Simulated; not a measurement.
**BH2+ (singlet): wave-function methods side by side, aug-cc-pVTZ**

How much of the correlation energy of BH2+ (singlet) does each wave-function method recover here?

Program: an electronic-structure code, Gaussian basis. Level of theory: aug-cc-pVTZ, core rule «outside noble gas», up to 1 orbitals frozen. These are calculated values, not measurements.

To be run: UHF; CCSD(T) on RHF; CCSD(T) on UHF; BCCD(T) on RHF; CCSDT(Q) on RHF; CCSDT(Q) on UHF; CASSCF and MRCISD+Q, 4 electrons in 6 orbitals; CASSCF and NEVPT2, 4 electrons in 6 orbitals; Full CI.

19 further runs of the same task are left out: 2 for a known fault of the program, 5 that didn't finish, 12 set aside as unsound or not needed.

### Step 1. What is computed

The geometry is a PBE0/def2-TZVP stationary point (not a proven minimum) of the parent state, kept for this charge and spin.

3 atoms, charge 1, spin multiplicity 1.

Atoms are counted from 1 here; the program's logs count them from 0.

Bond lengths: B1–H2 1.291 Å, B1–H3 1.291 Å. Angles: H2–B1–H3 66.8°.

In the tables R marks a restricted determinant and U an unrestricted one; 'valence' is the active space of 4 electrons in 6 orbitals; energies count from the table's Hartree-Fock row.

### Step 2. UHF

Contents of in.yaml:

```yaml
crystal:
  periodic: [false, false, false]
  atoms:
    - {symbol: B, position_ang: [0.000000, 0.000000, -0.169375]}
    - {symbol: H, position_ang: [0.000000, 0.710556, 0.908347]}
    - {symbol: H, position_ang: [0.000000, -0.710556, 0.908347]}
basis:
  gaussian: {orbitals: aug-cc-pVTZ}
total_charge: 1
magnetization: {spin_polarized: true, initial_magnetization: 0}
hamiltonian: {xc: hf}
output: {orbitals: {seedname: orbitals}}
```

The run is started by

```
> dft run in.yaml --threads 1 --pin off --events-out ev --progress --plain --max-ram 2393MiB
```

What it wrote:

```text
Functional definition: HF
  name "HF"
  cite "Fock, Z. Phys. 61, 126 (1930) doi:10.1007/BF01340294"
  parent pbe
  exchange = exact_x
  correlation = 0
404 factors; their error is unknown
mean field evaluation 1: about -687.1293 eV, gradient 8.6e0 eV
mean field evaluation 2: about -687.6851 eV, gradient 2.1e0 eV
mean field evaluation 4: about -687.7634 eV, gradient 2.2e-1 eV
mean field evaluation 8: about -687.7599 eV, gradient 1.8e-4 eV
mean field evaluation 16: about -688.7926 eV, gradient 9.1e-2 eV
mean field evaluation 32: about -688.5958 eV, gradient 4.9e0 eV
mean field evaluation 64: about -687.7634 eV, gradient 2.2e-1 eV
mean field -688.99218800 eV, -25.3199958932 hartree, gradient 1.2e-5 eV, S^2 1.010074; 3 other end points of the search recorded, 0 dependent functions left out
reference -688.99218800 eV, -25.3199958932 hartree; 3, 3 occupied and 89, 89 virtual orbitals, 404 factors
Total energy: -688.99218800 eV, -25.3199958932 hartree
```

It took 0.66 s on 1 thread of Arm Neoverse V1, shared host.

From the report: ⟨S²⟩ of the determinant 1.010 (pure singlet: 0.00). The determinant is far from a pure spin state, so its energy mixes those of several spin states (harmless only where they are near-degenerate, as at dissociation).

The unrestricted solution breaks the spin symmetry, so the restricted determinant is unstable here.

### Step 3. CCSD(T) on RHF

in.yaml, as its differences from that of step 2:

```diff
@@ -9,4 +9,4 @@
 total_charge: 1
-magnetization: {spin_polarized: true, initial_magnetization: 0}
-hamiltonian: {xc: hf}
-output: {orbitals: {seedname: orbitals}}
+magnetization: {spin_polarized: false}
+correlation: {method: ccsd_t, electrons: outside_noble_gas}
+output: {forces: true}
```

Same command.

What it wrote, cut to the lines that bear on the results:

```text
Functional definition: HF
  name "HF"
  cite "Fock, Z. Phys. 61, 126 (1930) doi:10.1007/BF01340294"
  parent pbe
[...]
522 factors; integrals over basis functions are off by at most 8.1e-4 eV
[...]
mean field -687.75993161 eV, -25.2747113064 hartree, gradient 1.3e-6 eV, S^2 0.000000; 1 other end points of the search recorded, 0 dependent functions left out; unrestricted orbitals would lower it
[...]
determinant -687.75993161 eV, -25.2747113064 hartree, with singles and doubles -690.74447076 eV, -25.3843910972 hartree
determinant -684.49738653 eV, -25.1548149860 hartree, with singles and doubles -687.59459261 eV, -25.2686352101 hartree
unrestricted determinant -688.99220202 eV, -25.3199964086 hartree, S^2 1.0101
1 core orbitals not correlated: weight in the atoms' cores, before any rotation towards them, 1.000 or more for the frozen orbitals, at most 0.000 for the correlated occupied ones
reference -687.75993161 eV, -25.2747113064 hartree; 2, 2 occupied and 89, 89 virtual orbitals, 522 factors
second order -2.22130264 eV of doubles, -0.00000000 eV of singles
cycle   1  -2.87546523 eV  change   -1.5e-1 eV  update   2.4e-2
[...]
cycle  12  -2.89774326 eV  change   -1.4e-6 eV  update   5.4e-7
perturbative correction -0.05924851 eV, -0.0021773424 hartree
[...]
Total energy: -690.71692338 eV, -25.3833787495 hartree
Atom 0 at     0.000000     0.000000    -0.169375 Å, force     0.000000     0.000000     5.604605 eV/Å
Atom 1 at     0.000000     0.710556     0.908347 Å, force    -0.000000     3.021173    -2.802303 eV/Å
Atom 2 at     0.000000    -0.710556     0.908347 Å, force    -0.000000    -3.021173    -2.802303 eV/Å
Dipole moment:     0.000000     0.000000    -0.258487 e Å
```

It took 7 s on 1 thread of Arm Neoverse V1, shared host; peak memory 0.37 GiB.

From the report: correlation -2.9570 eV; T1 0.017; largest double amplitude 0.19.

### Step 4. CCSD(T) on UHF

in.yaml, as its differences from that of step 3:

```diff
@@ -9,3 +9,3 @@
 total_charge: 1
-magnetization: {spin_polarized: false}
+magnetization: {spin_polarized: true, initial_magnetization: 0}
 correlation: {method: ccsd_t, electrons: outside_noble_gas}
```

The command is unchanged.

What it wrote, cut to the lines that bear on the results:

```text
Functional definition: HF
  name "HF"
  cite "Fock, Z. Phys. 61, 126 (1930) doi:10.1007/BF01340294"
  parent pbe
[...]
522 factors; integrals over basis functions are off by at most 8.1e-4 eV
[...]
mean field -688.99220202 eV, -25.3199964086 hartree, gradient 2.9e-6 eV, S^2 1.010074; 10 other end points of the search recorded, 0 dependent functions left out
determinant -688.99220202 eV, -25.3199964086 hartree, with singles and doubles -691.14109018 eV, -25.3989665918 hartree
determinant -687.75993161 eV, -25.2747113064 hartree, with singles and doubles -690.73731000 eV, -25.3841279441 hartree
determinant -685.91599196 eV, -25.2069477740 hartree, with singles and doubles -687.96761652 eV, -25.2823435858 hartree
determinant -688.99220202 eV, -25.3199964086 hartree, with singles and doubles -691.12606749 eV, -25.3984145181 hartree
determinant -687.75993161 eV, -25.2747113064 hartree, with singles and doubles -690.65767212 eV, -25.3812013057 hartree
[...]
reference -688.99220202 eV, -25.3199964086 hartree; 2, 2 occupied and 89, 89 virtual orbitals, 522 factors
second order -1.46556244 eV of doubles, -0.00000000 eV of singles
cycle   1  -2.13386598 eV  change   -5.1e-7 eV  update   1.0e-6
[...]
cycle   4  -2.13386638 eV  change    2.0e-8 eV  update   6.3e-8
perturbative correction -0.17416191 eV, -0.0064003321 hartree
WARN: in the space of 8 natural orbitals, full CI finds another state of this spin 0.154 eV below this run's state, or below the method's energy where it doesn't find this run's state
WARN: the results are in doubt because among natural orbitals full CI differs from the method by +1.196 eV
[...]
Total energy: -691.30023031 eV, -25.4048148837 hartree
Atom 0 at     0.000000     0.000000    -0.169375 Å, force    -0.000000     0.000000    -0.008995 eV/Å
Atom 1 at     0.000000     0.710556     0.908347 Å, force     0.000000    -0.030472     0.004497 eV/Å
Atom 2 at     0.000000    -0.710556     0.908347 Å, force    -0.000000     0.030472     0.004498 eV/Å
Dipole moment:    -0.000000    -0.000000     0.181055 e Å
In doubt: among natural orbitals full CI differs from the method by +1.196 eV
```

It took 30 s on 1 thread of Arm Neoverse V1, shared host; peak memory 0.77 GiB.

From the report: ⟨S²⟩ of the determinant 1.010 (pure singlet: 0.00); correlation -2.3080 eV; T1 0.024; largest double amplitude 0.40. The determinant is far from a pure spin state, so its energy mixes those of several spin states (harmless only where they are near-degenerate, as at dissociation). The program marks this result as in doubt; its last lines say why.

### Step 5. BCCD(T) on RHF

in.yaml, as its differences from that of step 4:

```diff
@@ -9,4 +9,3 @@
 total_charge: 1
-magnetization: {spin_polarized: true, initial_magnetization: 0}
-correlation: {method: ccsd_t, electrons: outside_noble_gas}
-output: {forces: true}
+magnetization: {spin_polarized: false}
+correlation: {method: bccd_t, electrons: outside_noble_gas}
```

Same command.

What it wrote, cut to the lines that bear on the results:

```text
Functional definition: HF
  name "HF"
  cite "Fock, Z. Phys. 61, 126 (1930) doi:10.1007/BF01340294"
  parent pbe
[...]
522 factors; integrals over basis functions are off by at most 8.1e-4 eV
[...]
mean field -687.75993161 eV, -25.2747113064 hartree, gradient 1.3e-6 eV, S^2 0.000000; 1 other end points of the search recorded, 0 dependent functions left out; unrestricted orbitals would lower it
[...]
determinant -687.75993161 eV, -25.2747113064 hartree, with singles and doubles -690.74447076 eV, -25.3843910972 hartree
determinant -684.49738653 eV, -25.1548149860 hartree, with singles and doubles -687.59459261 eV, -25.2686352101 hartree
unrestricted determinant -688.99220202 eV, -25.3199964086 hartree, S^2 1.0101
1 core orbitals not correlated: weight in the atoms' cores, before any rotation towards them, 1.000 or more for the frozen orbitals, at most 0.000 for the correlated occupied ones
reference -687.75993161 eV, -25.2747113064 hartree; 2, 2 occupied and 89, 89 virtual orbitals, 522 factors
second order -2.22130264 eV of doubles, -0.00000000 eV of singles
cycle   1  -2.87339282 eV  change   -1.4e-1 eV  update   2.5e-2
[...]
cycle  10  -2.89579150 eV  change    6.3e-7 eV  update   4.4e-6
perturbative correction -0.06073023 eV, -0.0022317948 hartree
Total energy: -690.71645334 eV, -25.3833614758 hartree
```

Run time: 3 s. Hardware: 1 thread of Arm Neoverse V1, shared host; peak memory 0.27 GiB.

From the report: correlation -2.9565 eV; largest double amplitude 0.19.

### Step 6. CCSDT(Q) on RHF

in.yaml, as its differences from that of step 5:

```diff
@@ -10,2 +10,2 @@
 magnetization: {spin_polarized: false}
-correlation: {method: bccd_t, electrons: outside_noble_gas}
+correlation: {method: ccsdt_q, electrons: outside_noble_gas}
```

Launched as before.

What it wrote, cut to the lines that bear on the results:

```text
Functional definition: HF
  name "HF"
  cite "Fock, Z. Phys. 61, 126 (1930) doi:10.1007/BF01340294"
  parent pbe
[...]
1068 factors; integrals over basis functions are off by at most 2.0e-7 eV
[...]
mean field -687.75993172 eV, -25.2747113104 hartree, gradient 3.3e-6 eV, S^2 0.000000; 1 other end points of the search recorded, 0 dependent functions left out; unrestricted orbitals would lower it
[...]
determinant -687.75993172 eV, -25.2747113104 hartree, with singles and doubles -690.74448485 eV, -25.3843916146 hartree
determinant -684.49738626 eV, -25.1548149761 hartree, with singles and doubles -687.59408156 eV, -25.2686164292 hartree
unrestricted determinant -688.99220274 eV, -25.3199964349 hartree, S^2 1.0101
1 core orbitals not correlated: weight in the atoms' cores, before any rotation towards them, 1.000 or more for the frozen orbitals, at most 0.000 for the correlated occupied ones
reference -687.75993172 eV, -25.2747113104 hartree; 2, 2 occupied and 89, 89 virtual orbitals, 1068 factors
second order -2.22131616 eV of doubles, -0.00000000 eV of singles
cycle   1  -2.60068078 eV  change   -3.8e-1 eV  update   6.0e-2
[...]
cycle  18  -2.97187816 eV  change    1.6e-7 eV  update   5.6e-8
perturbative correction -0.00097038 eV, -0.0000356609 hartree
Total energy: -690.73278027 eV, -25.3839614794 hartree
```

Run time: 21 s. Hardware: 1 thread of Arm Neoverse V1, shared host; peak memory 0.44 GiB.

From the report: correlation -2.9728 eV; T1 0.017; largest double amplitude 0.22.

(Continued in part 2 of 2.)
